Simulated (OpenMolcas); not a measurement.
# HF/ANO-RCC-VDZ (DKH2) run of H2O (water)

Wanted: a structure relaxation of H2O (water). 

The results are computed with OpenMolcas 26.06.

1 further run of the same task is left out (set aside as unsound or not needed).

## (1) The system as given

H2O: 3 atoms, total charge 0, spin state singlet. SMILES: `O`. The coordinates come from a PBE0-D4/def2-TZVP relaxation. The run starts from this shape.

Bond lengths: O1–H2 0.960 Å, O1–H3 0.960 Å. Angles: H2–O1–H3 105.1°.

## (2) A structure relaxation at HF/ANO-RCC-VDZ (DKH2)

Input file struct.xyz:

```xyz
3

O     -0.302700     0.200200    -0.140600
H      0.466500     0.548400     0.315300
H     -0.163800    -0.748600    -0.174700
```

Input file job.input:

```
&gateway
coord = struct.xyz
basis = ANO-RCC-VDZ
group = NoSym
>>> EXPORT MOLCAS_MAXITER=40
>>> Do While
&seward
&scf
prorbitals = 0
&slapaf
>>> EndDo
```

Command:

```bash
$ export MOLCAS_MEM=1860
$ pymolcas job.input > job.log
```

**Question.** What will come out? Wanted: total energy at the end; dipole moment; HOMO energy; LUMO energy; HOMO–LUMO gap.

Answer, from the run:

Level: HF/ANO-RCC-VDZ (DKH2).

| quantity | value |
| --- | --- |
| total energy at the end | -76.06059 Eh |
| dipole moment | 2.53 D |
| HOMO energy | -14.12 eV |
| LUMO energy | 2.18 eV |
| HOMO–LUMO gap | 16.31 eV |

**Reading.** At the final geometry: Bond lengths: O1–H2 0.968 Å, O1–H3 0.968 Å. Angles: H2–O1–H3 111.7°. The optimisation took 3 steps and changed the energy by -0.040 eV. Mulliken charges run from -0.67 on O1 to +0.34 on H2; they depend strongly on the basis. The measured dipole moment is 1.85 D (NIST CCCBDB); the computed value is 0.68 D (37 %) too high.

**Sources of the measured values.**

From NIST CCCBDB, for the gas: dipole moment 1.85 D.

The OpenMolcas run behind this (3 atoms in its input) took 8.1 s (wall time) on one thread of Arm Neoverse V1. The host was shared with other jobs, which can slow a run.
